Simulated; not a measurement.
We consider fcc Al, described by PBE (PAW).

Run with plane-wave cutoff 520 eV, 28×28×28 k mesh, Fermi–Dirac smearing of the program's default width, scalar-relativistic PAW data made under PBE.

Computed at the level's own relaxed cell.

```yaml
crystal:
  lattice:
    - [0.00000, 2.01986, 2.01986]
    - [2.01986, 0.00000, 2.01986]
    - [2.01986, 2.01986, 0.00000]
  atoms:
    - { symbol: Al, position: [0.00000, 0.00000, 0.00000] }
```

Question: Give the elastic tensor (Voigt notation, GPa, ions relaxed, in the Cartesian axes of the cell as printed).

Answer: 
```
  104.7    64.6    64.6     0.0     0.0     0.0
   64.6   104.7    64.6     0.0     0.0     0.0
   64.6    64.6   104.7     0.0     0.0     0.0
    0.0     0.0     0.0    27.7     0.0     0.0
    0.0     0.0     0.0     0.0    27.7     0.0
    0.0     0.0     0.0     0.0     0.0    27.7
```

Measured, for comparison: elastic constant C11 114 GPa, elastic constant C12 61.9 GPa, elastic constant C44 31.6 GPa (0 K, low-temperature values given for 0 K; zero-point effects included; as tabulated in Li et al. (2021), arXiv:2102.01972). Computed less measured: elastic constant C11 -8 %, elastic constant C12 +4.4 %, elastic constant C44 -12 %.

The computed numbers hold no vibrational effects. The shear constants of Al (C44 and C11 − C12) are sensitive to smearing and k mesh together; only one setting was run here, so their differences from measurement can't be put down to PBE alone.
